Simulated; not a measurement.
**Zinc-blende HgS (metastable phase)**

Computed with r²SCAN+SOC (plane waves, PAW).

Numerical settings: plane-wave cutoff 560 eV, 10×10×10 k mesh, Fermi–Dirac smearing 0.01 eV, PAW data made under PBE.

Cell: relaxed at this level.

```json
{
  "volume_per_atom": "25.75 Å³/atom",
  "bulk modulus B0": "60.2 GPa",
  "equilibrium_lattice_constant_a": "5.906 Å",
  "band_gap": "0.04 eV (indirect)",
  "smallest_direct_gap_on_the_k_points_sampled": "0.11 eV",
  "pressure derivative B′ of the bulk modulus": "4.8"
}
```

Measured, for comparison: equilibrium volume per atom 24.91 Å³/atom, lattice constant a 5.841 Å (295 K, not corrected to a static lattice; as tabulated in Cardona et al. (2009), arXiv:0908.2634). Computed (rounded) less measured: equilibrium volume per atom +3.4 %, lattice constant a +1.1 %.

Computed values are for the static lattice.

The program is a first-principles code.
